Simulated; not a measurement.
# BeMgH (doublet): PBE, BLYP, r2SCAN, B97M-V, PBE0, B3LYP, wB97M-V, B2PLYP over vertical spin and charge gaps, def2-QZVPP

How well do these functionals follow the top wave-function level for BeMgH (doublet) over vertical spin and charge gaps?

The runs use an electronic-structure code, Gaussian basis; def2-QZVPP, all electrons in the functionals, frozen cores in the correlation of double hybrids and RPA.

To be run: PBE, BLYP, r2SCAN, B97M-V, PBE0, B3LYP, wB97M-V, B2PLYP, at charge 0, doublet; charge 0, quartet; charge 1, singlet; charge 1, triplet.

5 further runs of the same task are left out: 2 that didn't finish, 3 set aside as unsound or not needed.

## Step 1: The system

The geometry is a PBE0/def2-TZVP stationary point (not a proven minimum).

3 atoms, charge 0, spin multiplicity 2.

Atoms are counted from 1 here; the program's logs count them from 0.

Bond lengths: Mg2–H3 1.724 Å.

No dispersion term is added; B97M-V, wB97M-V hold VV10 nonlocal correlation. B3LYP takes the VWN-RPA correlation.

The geometry shown and the zero of energy belong to the point charge 0, doublet. The yardstick, UCCSD(T), and other wave-function levels (R restricted, U unrestricted, valence and pair active spaces) come from earlier runs.

## Step 2: PBE, charge 0, doublet

Contents of in.yaml:

```yaml
crystal:
  periodic: [false, false, false]
  atoms:
    - {symbol: Be, position_ang: [0.000000, 0.000000, 2.297743]}
    - {symbol: Mg, position_ang: [0.000000, 0.000000, -0.286971]}
    - {symbol: H, position_ang: [0.000000, 0.000000, -2.010772]}
basis:
  gaussian: {orbitals: "def2-QZVPP.json"}
magnetization: {spin_polarized: true, initial_magnetization: 1}
hamiltonian: {xc: {name: PBE}}
output: {orbitals: {seedname: orbitals}}
```

Run with:

```sh
> dft run in.yaml --threads 1 --pin off --events-out ev --progress --plain --max-ram 2393MiB
```

What it wrote, shortened:

```text
Functional definition: PBE
  name "PBE"
  cite "Perdew, Burke & Ernzerhof, Phys. Rev. Lett. 77, 3865 (1996) doi:10.1103/PhysRevLett.77.3865"
  parent pbe
[...]
602 factors; their error is unknown
[...]
mean field -5854.95514777 eV, -215.1656330493 hartree, gradient 1.5e-5 eV, S^2 0.755472; 4 other end points of the search recorded, 0 dependent functions left out
reference -5854.95519455 eV, -215.1656347685 hartree; 9, 8 occupied and 120, 121 virtual orbitals, 602 factors
Total energy: -5854.95519455 eV, -215.1656347685 hartree
```

Run time: 5.5 s. Hardware: 1 thread of Intel Xeon at 2.60GHz, shared host.

From the report: ⟨S²⟩ of the determinant 0.755 (pure doublet: 0.75).

## Step 3: PBE, charge 0, quartet

in.yaml, as its differences from that of step 2:

```diff
@@ -8,3 +8,3 @@
   gaussian: {orbitals: "def2-QZVPP.json"}
-magnetization: {spin_polarized: true, initial_magnetization: 1}
+magnetization: {spin_polarized: true, initial_magnetization: 3}
 hamiltonian: {xc: {name: PBE}}
```

Same command.

What it wrote, shortened:

```text
Functional definition: PBE
  name "PBE"
  cite "Perdew, Burke & Ernzerhof, Phys. Rev. Lett. 77, 3865 (1996) doi:10.1103/PhysRevLett.77.3865"
  parent pbe
[...]
602 factors; their error is unknown
[...]
mean field -5852.49571814 eV, -215.0752506776 hartree, gradient 3.3e-5 eV, S^2 3.753123; 8 other end points of the search recorded, 0 dependent functions left out
reference -5852.49576902 eV, -215.0752525472 hartree; 10, 7 occupied and 119, 122 virtual orbitals, 602 factors
Total energy: -5852.49576902 eV, -215.0752525472 hartree
```

It took 8 s on 1 thread of Intel Xeon at 2.60GHz, shared host.

From the report: ⟨S²⟩ of the determinant 3.753 (pure quartet: 3.75).

From charge 0, doublet: +56.7 kcal/mol.

## Step 4: PBE, charge 1, singlet

in.yaml, as its differences from that of step 3:

```diff
@@ -8,3 +8,3 @@
   gaussian: {orbitals: "def2-QZVPP.json"}
-magnetization: {spin_polarized: true, initial_magnetization: 3}
+total_charge: 1
 hamiltonian: {xc: {name: PBE}}
```

Launched as before.

What it wrote, shortened:

```text
Functional definition: PBE
  name "PBE"
  cite "Perdew, Burke & Ernzerhof, Phys. Rev. Lett. 77, 3865 (1996) doi:10.1103/PhysRevLett.77.3865"
  parent pbe
[...]
602 factors; their error is unknown
[...]
mean field -5848.39595651 eV, -214.9245872165 hartree, gradient 1.5e-5 eV, S^2 0.000000; 0 other end points of the search recorded, 0 dependent functions left out
reference -5848.39600331 eV, -214.9245889366 hartree; 8, 8 occupied and 121, 121 virtual orbitals, 602 factors
Total energy: -5848.39600331 eV, -214.9245889366 hartree
```

Run time: 1.2 s. Hardware: 1 thread of Intel Xeon at 2.60GHz, shared host.

From charge 0, doublet: +151.3 kcal/mol.

## Step 5: PBE, charge 1, triplet

in.yaml, as its differences from that of step 4:

```diff
@@ -9,2 +9,3 @@
 total_charge: 1
+magnetization: {spin_polarized: true, initial_magnetization: 2}
 hamiltonian: {xc: {name: PBE}}
```

Launched as before.

What it wrote, shortened:

```text
Functional definition: PBE
  name "PBE"
  cite "Perdew, Burke & Ernzerhof, Phys. Rev. Lett. 77, 3865 (1996) doi:10.1103/PhysRevLett.77.3865"
  parent pbe
[...]
602 factors; their error is unknown
[...]
mean field -5846.42928046 eV, -214.8523132049 hartree, gradient 5.5e-5 eV, S^2 2.008036; 5 other end points of the search recorded, 0 dependent functions left out
reference -5846.42932841 eV, -214.8523149668 hartree; 9, 7 occupied and 120, 122 virtual orbitals, 602 factors
Total energy: -5846.42932841 eV, -214.8523149668 hartree
```

Run time: 12 s. Hardware: 1 thread of Intel Xeon at 2.60GHz, shared host.

From the report: ⟨S²⟩ of the determinant 2.008 (pure triplet: 2.00).

From charge 0, doublet: +196.6 kcal/mol.

## Step 6: BLYP, charge 0, doublet

in.yaml, as its differences from that of step 5:

```diff
@@ -8,5 +8,3 @@
   gaussian: {orbitals: "def2-QZVPP.json"}
-total_charge: 1
-magnetization: {spin_polarized: true, initial_magnetization: 2}
-hamiltonian: {xc: {name: PBE}}
-output: {orbitals: {seedname: orbitals}}
+magnetization: {spin_polarized: true, initial_magnetization: 1}
+hamiltonian: {xc: {name: BLYP}}
```

The command is unchanged.

What it wrote, shortened:

```text
Functional definition: BLYP
  name "BLYP"
  cite "Becke, Phys. Rev. A 38, 3098 (1988) doi:10.1103/PhysRevA.38.3098"
  cite "Lee, Yang & Parr, Phys. Rev. B 37, 785 (1988) doi:10.1103/PhysRevB.37.785"
[...]
602 factors; their error is unknown
[...]
mean field -5859.30320400 eV, -215.3254211687 hartree, gradient 3.9e-5 eV, S^2 0.754949; 5 other end points of the search recorded, 0 dependent functions left out
reference -5859.30349709 eV, -215.3254319396 hartree; 9, 8 occupied and 120, 121 virtual orbitals, 602 factors
Total energy: -5859.30349709 eV, -215.3254319396 hartree
```

It took 5.5 s on 1 thread of Intel Xeon at 2.60GHz, shared host.

From the report: ⟨S²⟩ of the determinant 0.755 (pure doublet: 0.75).

## Step 7: BLYP, charge 0, quartet

in.yaml, as its differences from that of step 6:

```diff
@@ -8,3 +8,3 @@
   gaussian: {orbitals: "def2-QZVPP.json"}
-magnetization: {spin_polarized: true, initial_magnetization: 1}
+magnetization: {spin_polarized: true, initial_magnetization: 3}
 hamiltonian: {xc: {name: BLYP}}
```

The command is unchanged.

What it wrote, shortened:

```text
Functional definition: BLYP
  name "BLYP"
  cite "Becke, Phys. Rev. A 38, 3098 (1988) doi:10.1103/PhysRevA.38.3098"
  cite "Lee, Yang & Parr, Phys. Rev. B 37, 785 (1988) doi:10.1103/PhysRevB.37.785"
[...]
602 factors; their error is unknown
[...]
mean field -5856.61601594 eV, -215.2266688290 hartree, gradient 2.1e-5 eV, S^2 3.754679; 8 other end points of the search recorded, 0 dependent functions left out
reference -5856.61631208 eV, -215.2266797117 hartree; 10, 7 occupied and 119, 122 virtual orbitals, 602 factors
Total energy: -5856.61631208 eV, -215.2266797117 hartree
```

Run time: 11 s. Hardware: 1 thread of Intel Xeon at 2.60GHz, shared host.

From the report: ⟨S²⟩ of the determinant 3.755 (pure quartet: 3.75).

From charge 0, doublet: +62.0 kcal/mol.

## Step 8: BLYP, charge 1, singlet

in.yaml, as its differences from that of step 7:

```diff
@@ -8,3 +8,3 @@
   gaussian: {orbitals: "def2-QZVPP.json"}
-magnetization: {spin_polarized: true, initial_magnetization: 3}
+total_charge: 1
 hamiltonian: {xc: {name: BLYP}}
```

Same command.

What it wrote, shortened:

```text
Functional definition: BLYP
  name "BLYP"
  cite "Becke, Phys. Rev. A 38, 3098 (1988) doi:10.1103/PhysRevA.38.3098"
  cite "Lee, Yang & Parr, Phys. Rev. B 37, 785 (1988) doi:10.1103/PhysRevB.37.785"
[...]
602 factors; their error is unknown
[...]
mean field -5852.88971125 eV, -215.0897296574 hartree, gradient 1.3e-5 eV, S^2 0.000000; 0 other end points of the search recorded, 0 dependent functions left out
reference -5852.89002300 eV, -215.0897411139 hartree; 8, 8 occupied and 121, 121 virtual orbitals, 602 factors
Total energy: -5852.89002300 eV, -215.0897411139 hartree
```

Run time: 1.3 s. Hardware: 1 thread of Intel Xeon at 2.60GHz, shared host.

From charge 0, doublet: +147.9 kcal/mol.

## Step 9: BLYP, charge 1, triplet

in.yaml, as its differences from that of step 8:

```diff
@@ -9,2 +9,3 @@
 total_charge: 1
+magnetization: {spin_polarized: true, initial_magnetization: 2}
 hamiltonian: {xc: {name: BLYP}}
```

Same command.

What it wrote, shortened:

```text
Functional definition: BLYP
  name "BLYP"
  cite "Becke, Phys. Rev. A 38, 3098 (1988) doi:10.1103/PhysRevA.38.3098"
  cite "Lee, Yang & Parr, Phys. Rev. B 37, 785 (1988) doi:10.1103/PhysRevB.37.785"
[...]
602 factors; their error is unknown
[...]
mean field -5850.87999862 eV, -215.0158740805 hartree, gradient 1.7e-5 eV, S^2 2.008625; 6 other end points of the search recorded, 0 dependent functions left out
reference -5850.88030559 eV, -215.0158853612 hartree; 9, 7 occupied and 120, 122 virtual orbitals, 602 factors
Total energy: -5850.88030559 eV, -215.0158853612 hartree
```

Run time: 12 s. Hardware: 1 thread of Intel Xeon at 2.60GHz, shared host.

From the report: ⟨S²⟩ of the determinant 2.009 (pure triplet: 2.00).

From charge 0, doublet: +194.2 kcal/mol.

## Step 10: r2SCAN, charge 0, doublet

in.yaml, as its differences from that of step 9:

```diff
@@ -8,4 +8,3 @@
   gaussian: {orbitals: "def2-QZVPP.json"}
-total_charge: 1
-magnetization: {spin_polarized: true, initial_magnetization: 2}
-hamiltonian: {xc: {name: BLYP}}
+magnetization: {spin_polarized: true, initial_magnetization: 1}
+hamiltonian: {xc: {name: r2SCAN}}
```

Launched as before.

What it wrote, shortened:

```text
Functional definition: r2SCAN
  name "r2SCAN"
  cite "Furness, Kaplan, Ning, Perdew & Sun, J. Phys. Chem. Lett. 11, 8208 (2020) doi:10.1021/acs.jpclett.0c02405"
  cite "Furness, Kaplan, Ning, Perdew & Sun, J. Phys. Chem. Lett. 11, 9248 (2020) doi:10.1021/acs.jpclett.0c03077"
  parent r2scan
[...]
602 factors; their error is unknown
[...]
mean field -5858.22465292 eV, -215.2857851475 hartree, gradient 2.8e-5 eV, S^2 0.763375; 5 other end points of the search recorded, 0 dependent functions left out
reference -5858.22467657 eV, -215.2857860167 hartree; 9, 8 occupied and 120, 121 virtual orbitals, 602 factors
Total energy: -5858.22467657 eV, -215.2857860167 hartree
```

Wall time 12 s (1 thread of Intel Xeon at 2.60GHz, shared host); peak memory 0.25 GiB.

From the report: ⟨S²⟩ of the determinant 0.763 (pure doublet: 0.75).

## Step 11: r2SCAN, charge 0, quartet

in.yaml, as its differences from that of step 10:

```diff
@@ -8,3 +8,3 @@
   gaussian: {orbitals: "def2-QZVPP.json"}
-magnetization: {spin_polarized: true, initial_magnetization: 1}
+magnetization: {spin_polarized: true, initial_magnetization: 3}
 hamiltonian: {xc: {name: r2SCAN}}
```

Launched as before.

What it wrote, shortened:

```text
Functional definition: r2SCAN
  name "r2SCAN"
  cite "Furness, Kaplan, Ning, Perdew & Sun, J. Phys. Chem. Lett. 11, 8208 (2020) doi:10.1021/acs.jpclett.0c02405"
  cite "Furness, Kaplan, Ning, Perdew & Sun, J. Phys. Chem. Lett. 11, 9248 (2020) doi:10.1021/acs.jpclett.0c03077"
  parent r2scan
[...]
602 factors; their error is unknown
[...]
mean field -5855.91975154 eV, -215.2010815843 hartree, gradient 8.9e-5 eV, S^2 3.756041; 8 other end points of the search recorded, 0 dependent functions left out
reference -5855.91977766 eV, -215.2010825439 hartree; 10, 7 occupied and 119, 122 virtual orbitals, 602 factors
Total energy: -5855.91977766 eV, -215.2010825439 hartree
```

It took 13 s on 1 thread of Intel Xeon at 2.60GHz, shared host.

From the report: ⟨S²⟩ of the determinant 3.756 (pure quartet: 3.75).

From charge 0, doublet: +53.2 kcal/mol.

## Step 12: r2SCAN, charge 1, singlet

in.yaml, as its differences from that of step 11:

```diff
@@ -8,3 +8,3 @@
   gaussian: {orbitals: "def2-QZVPP.json"}
-magnetization: {spin_polarized: true, initial_magnetization: 3}
+total_charge: 1
 hamiltonian: {xc: {name: r2SCAN}}
```

Same command.

What it wrote, shortened:

```text
Functional definition: r2SCAN
  name "r2SCAN"
  cite "Furness, Kaplan, Ning, Perdew & Sun, J. Phys. Chem. Lett. 11, 8208 (2020) doi:10.1021/acs.jpclett.0c02405"
  cite "Furness, Kaplan, Ning, Perdew & Sun, J. Phys. Chem. Lett. 11, 9248 (2020) doi:10.1021/acs.jpclett.0c03077"
  parent r2scan
[...]
602 factors; their error is unknown
[...]
mean field -5851.57988699 eV, -215.0415945037 hartree, gradient 6.4e-6 eV, S^2 0.000000; 0 other end points of the search recorded, 0 dependent functions left out
reference -5851.57990238 eV, -215.0415950693 hartree; 8, 8 occupied and 121, 121 virtual orbitals, 602 factors
Total energy: -5851.57990238 eV, -215.0415950693 hartree
```

Run time: 2 s. Hardware: 1 thread of Intel Xeon at 2.60GHz, shared host.

From charge 0, doublet: +153.2 kcal/mol.

## Step 13: r2SCAN, charge 1, triplet

in.yaml, as its differences from that of step 12:

```diff
@@ -9,2 +9,3 @@
 total_charge: 1
+magnetization: {spin_polarized: true, initial_magnetization: 2}
 hamiltonian: {xc: {name: r2SCAN}}
```

Same command.

What it wrote, shortened:

```text
Functional definition: r2SCAN
  name "r2SCAN"
  cite "Furness, Kaplan, Ning, Perdew & Sun, J. Phys. Chem. Lett. 11, 8208 (2020) doi:10.1021/acs.jpclett.0c02405"
  cite "Furness, Kaplan, Ning, Perdew & Sun, J. Phys. Chem. Lett. 11, 9248 (2020) doi:10.1021/acs.jpclett.0c03077"
  parent r2scan
[...]
602 factors; their error is unknown
[...]
mean field -5849.70227967 eV, -214.9725937072 hartree, gradient 3.2e-5 eV, S^2 2.024820; 5 other end points of the search recorded, 0 dependent functions left out
reference -5849.70230010 eV, -214.9725944579 hartree; 9, 7 occupied and 120, 122 virtual orbitals, 602 factors
Total energy: -5849.70230010 eV, -214.9725944579 hartree
```

Wall time 15 s (1 thread of Intel Xeon at 2.60GHz, shared host).

From the report: ⟨S²⟩ of the determinant 2.025 (pure triplet: 2.00).

From charge 0, doublet: +196.5 kcal/mol.

## Step 14: B97M-V, charge 0, doublet

in.yaml, as its differences from that of step 13:

```diff
@@ -8,4 +8,3 @@
   gaussian: {orbitals: "def2-QZVPP.json"}
-total_charge: 1
-magnetization: {spin_polarized: true, initial_magnetization: 2}
-hamiltonian: {xc: {name: r2SCAN}}
+magnetization: {spin_polarized: true, initial_magnetization: 1}
+hamiltonian: {xc: {name: B97M-V}}
```

The command is unchanged.

What it wrote, shortened:

```text
Functional definition: B97M-V
  name "B97M-V"
  cite "Mardirossian & Head-Gordon, J. Chem. Phys. 142, 074111 (2015) doi:10.1063/1.4907719"
  cite "Becke, J. Chem. Phys. 107, 8554 (1997) doi:10.1063/1.475007"
  cite "Vydrov & Van Voorhis, J. Chem. Phys. 133, 244103 (2010) doi:10.1063/1.3521275"
  # Of w^i u^j: cxij and so on, Table III.
[...]
  gx(w, u) = cx00 + cx01*u + cx02*u^2 + (cx10 + cx11*u)*w
[...]
  gos(w, u) = cos00 + cos01*u + cos03*u^3 + cos10*w + cos32*w^3*u^2
[...]
      + integral(e_c_pw_mod_opposite_spin*gos(b97_w_opposite, b97_u_opposite)) + vv10(b, c)
602 factors; their error is unknown
[...]
mean field -5858.70469129 eV, -215.3034262324 hartree, gradient 2.4e-5 eV, S^2 0.753162; 6 other end points of the search recorded, 0 dependent functions left out
reference -5858.70475695 eV, -215.3034286451 hartree; 9, 8 occupied and 120, 121 virtual orbitals, 602 factors
Total energy: -5858.70475695 eV, -215.3034286451 hartree
```

Wall time 14 s (1 thread of Intel Xeon at 2.60GHz, shared host); peak memory 0.3 GiB.

From the report: ⟨S²⟩ of the determinant 0.753 (pure doublet: 0.75).

## Step 15: B97M-V, charge 0, quartet

in.yaml, as its differences from that of step 14:

```diff
@@ -8,3 +8,3 @@
   gaussian: {orbitals: "def2-QZVPP.json"}
-magnetization: {spin_polarized: true, initial_magnetization: 1}
+magnetization: {spin_polarized: true, initial_magnetization: 3}
 hamiltonian: {xc: {name: B97M-V}}
```

Launched as before.

What it wrote, shortened:

```text
Functional definition: B97M-V
  name "B97M-V"
  cite "Mardirossian & Head-Gordon, J. Chem. Phys. 142, 074111 (2015) doi:10.1063/1.4907719"
  cite "Becke, J. Chem. Phys. 107, 8554 (1997) doi:10.1063/1.475007"
  cite "Vydrov & Van Voorhis, J. Chem. Phys. 133, 244103 (2010) doi:10.1063/1.3521275"
  # Of w^i u^j: cxij and so on, Table III.
[...]
  gx(w, u) = cx00 + cx01*u + cx02*u^2 + (cx10 + cx11*u)*w
[...]
  gos(w, u) = cos00 + cos01*u + cos03*u^3 + cos10*w + cos32*w^3*u^2
[...]
      + integral(e_c_pw_mod_opposite_spin*gos(b97_w_opposite, b97_u_opposite)) + vv10(b, c)
602 factors; their error is unknown
[...]
mean field -5856.10577303 eV, -215.2079177479 hartree, gradient 2.7e-5 eV, S^2 3.751471; 7 other end points of the search recorded, 0 dependent functions left out
reference -5856.10584541 eV, -215.2079204076 hartree; 10, 7 occupied and 119, 122 virtual orbitals, 602 factors
Total energy: -5856.10584541 eV, -215.2079204076 hartree
```

Run time: 28 s. Hardware: 1 thread of Intel Xeon at 2.60GHz, shared host; peak memory 0.33 GiB.

From the report: ⟨S²⟩ of the determinant 3.751 (pure quartet: 3.75).

From charge 0, doublet: +59.9 kcal/mol.

## Step 16: B97M-V, charge 1, singlet

in.yaml, as its differences from that of step 15:

```diff
@@ -8,3 +8,3 @@
   gaussian: {orbitals: "def2-QZVPP.json"}
-magnetization: {spin_polarized: true, initial_magnetization: 3}
+total_charge: 1
 hamiltonian: {xc: {name: B97M-V}}
```

The command is unchanged.

What it wrote, shortened:

```text
Functional definition: B97M-V
  name "B97M-V"
  cite "Mardirossian & Head-Gordon, J. Chem. Phys. 142, 074111 (2015) doi:10.1063/1.4907719"
  cite "Becke, J. Chem. Phys. 107, 8554 (1997) doi:10.1063/1.475007"
  cite "Vydrov & Van Voorhis, J. Chem. Phys. 133, 244103 (2010) doi:10.1063/1.3521275"
  # Of w^i u^j: cxij and so on, Table III.
[...]
  gx(w, u) = cx00 + cx01*u + cx02*u^2 + (cx10 + cx11*u)*w
[...]
  gos(w, u) = cos00 + cos01*u + cos03*u^3 + cos10*w + cos32*w^3*u^2
[...]
      + integral(e_c_pw_mod_opposite_spin*gos(b97_w_opposite, b97_u_opposite)) + vv10(b, c)
602 factors; their error is unknown
[...]
mean field -5852.28266271 eV, -215.0674210350 hartree, gradient 3.4e-5 eV, S^2 0.000000; 0 other end points of the search recorded, 0 dependent functions left out
reference -5852.28272957 eV, -215.0674234921 hartree; 8, 8 occupied and 121, 121 virtual orbitals, 602 factors
Total energy: -5852.28272957 eV, -215.0674234921 hartree
```

It took 4.3 s on 1 thread of Intel Xeon at 2.60GHz, shared host.

From charge 0, doublet: +148.1 kcal/mol.

## Step 17: B97M-V, charge 1, triplet

in.yaml, as its differences from that of step 16:

```diff
@@ -9,2 +9,3 @@
 total_charge: 1
+magnetization: {spin_polarized: true, initial_magnetization: 2}
 hamiltonian: {xc: {name: B97M-V}}
```

The command is unchanged.

What it wrote, shortened:

```text
Functional definition: B97M-V
  name "B97M-V"
  cite "Mardirossian & Head-Gordon, J. Chem. Phys. 142, 074111 (2015) doi:10.1063/1.4907719"
  cite "Becke, J. Chem. Phys. 107, 8554 (1997) doi:10.1063/1.475007"
  cite "Vydrov & Van Voorhis, J. Chem. Phys. 133, 244103 (2010) doi:10.1063/1.3521275"
  # Of w^i u^j: cxij and so on, Table III.
[...]
  gx(w, u) = cx00 + cx01*u + cx02*u^2 + (cx10 + cx11*u)*w
[...]
  gos(w, u) = cos00 + cos01*u + cos03*u^3 + cos10*w + cos32*w^3*u^2
[...]
      + integral(e_c_pw_mod_opposite_spin*gos(b97_w_opposite, b97_u_opposite)) + vv10(b, c)
602 factors; their error is unknown
[...]
mean field -5850.00575307 eV, -214.9837461490 hartree, gradient 1.8e-5 eV, S^2 2.005366; 6 other end points of the search recorded, 0 dependent functions left out
reference -5850.00582885 eV, -214.9837489340 hartree; 9, 7 occupied and 120, 122 virtual orbitals, 602 factors
Total energy: -5850.00582885 eV, -214.9837489340 hartree
```

Run time: 22 s. Hardware: 1 thread of Intel Xeon at 2.60GHz, shared host; peak memory 0.32 GiB.

From the report: ⟨S²⟩ of the determinant 2.005 (pure triplet: 2.00).

From charge 0, doublet: +200.6 kcal/mol.

## Step 18: PBE0, charge 0, doublet

in.yaml, as its differences from that of step 17:

```diff
@@ -8,4 +8,4 @@
   gaussian: {orbitals: "def2-QZVPP.json"}
-total_charge: 1
-magnetization: {spin_polarized: true, initial_magnetization: 2}
-hamiltonian: {xc: {name: B97M-V}}
+magnetization: {spin_polarized: true, initial_magnetization: 1}
+hamiltonian: {xc: {name: PBE0}}
+output: {orbitals: {seedname: orbitals}}
```

The command is unchanged.

What it wrote, shortened:

```text
Functional definition: PBE0
  name "PBE0"
  cite "Adamo & Barone, J. Chem. Phys. 110, 6158 (1999) doi:10.1063/1.478522"
  cite "Perdew, Burke & Ernzerhof, Phys. Rev. Lett. 77, 3865 (1996) doi:10.1103/PhysRevLett.77.3865"
  parent pbe
[...]
602 factors; their error is unknown
[...]
mean field -5855.66625680 eV, -215.1917658242 hartree, gradient 2.9e-5 eV, S^2 0.758376; 1 other end points of the search recorded, 0 dependent functions left out
reference -5855.66629193 eV, -215.1917671152 hartree; 9, 8 occupied and 120, 121 virtual orbitals, 602 factors
Total energy: -5855.66629193 eV, -215.1917671152 hartree
```

Run time: 2.8 s. Hardware: 1 thread of Intel Xeon at 2.60GHz, shared host.

From the report: ⟨S²⟩ of the determinant 0.758 (pure doublet: 0.75).

## Step 19: PBE0, charge 0, quartet

in.yaml, as its differences from that of step 18:

```diff
@@ -8,3 +8,3 @@
   gaussian: {orbitals: "def2-QZVPP.json"}
-magnetization: {spin_polarized: true, initial_magnetization: 1}
+magnetization: {spin_polarized: true, initial_magnetization: 3}
 hamiltonian: {xc: {name: PBE0}}
```

Launched as before.

What it wrote, shortened:

```text
Functional definition: PBE0
  name "PBE0"
  cite "Adamo & Barone, J. Chem. Phys. 110, 6158 (1999) doi:10.1063/1.478522"
  cite "Perdew, Burke & Ernzerhof, Phys. Rev. Lett. 77, 3865 (1996) doi:10.1103/PhysRevLett.77.3865"
  parent pbe
[...]
602 factors; their error is unknown
[...]
mean field -5853.15224337 eV, -215.0993775349 hartree, gradient 2.9e-5 eV, S^2 3.755070; 2 other end points of the search recorded, 0 dependent functions left out
reference -5853.15228106 eV, -215.0993789199 hartree; 10, 7 occupied and 119, 122 virtual orbitals, 602 factors
Total energy: -5853.15228106 eV, -215.0993789199 hartree
```

Wall time 4.2 s (1 thread of Intel Xeon at 2.60GHz, shared host).

From the report: ⟨S²⟩ of the determinant 3.755 (pure quartet: 3.75).

From charge 0, doublet: +58.0 kcal/mol.

[end of part 1 of 2]
